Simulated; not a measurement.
Chalcopyrite CdSiAs2 (cell taken from a computed entry), treated with PBE+SOC (plane waves, PAW).

Numerical settings: plane-wave cutoff 520 eV, 8×8×8 k mesh, Fermi–Dirac smearing 0.01 eV, PAW data made under PBE.

Cell (relaxed with PBEsol):

Space group I-42d (No. 122); a = b = 5.876 Å, c = 10.959 Å, α = β = γ = 90.00°

```csv
atom,site,symmetry,x,y,z
Cd,4a,-4..,0.0000,0.0000,0.0000
Si,4b,-4..,0.0000,0.0000,0.5000
As,8d,.2.,0.2872,0.2500,0.1250
```
(The calculation used a cell of 8 atoms; values per cell refer to that cell.)

What does this level give for the band gap?


band gap: 0.63 eV (direct)

Measured, for comparison: band gap 1.55 eV (temperature not stated, not corrected to a static lattice, direct, our sources range from 1.55 to 1.60; as tabulated in Rashkeev et al. (1999), arXiv:cond-mat/9809378). Computed (rounded) less measured: band gap -0.92 eV (-0.92 eV to -0.97 eV over the range).

Note: cell and atoms aren't relaxed at this level (largest force component 0.09 eV/Å, pressure 2.8 GPa).

Static lattice: no zero-point or thermal effects.

Cost on a shared machine: about 21 core-minutes (a rough figure).
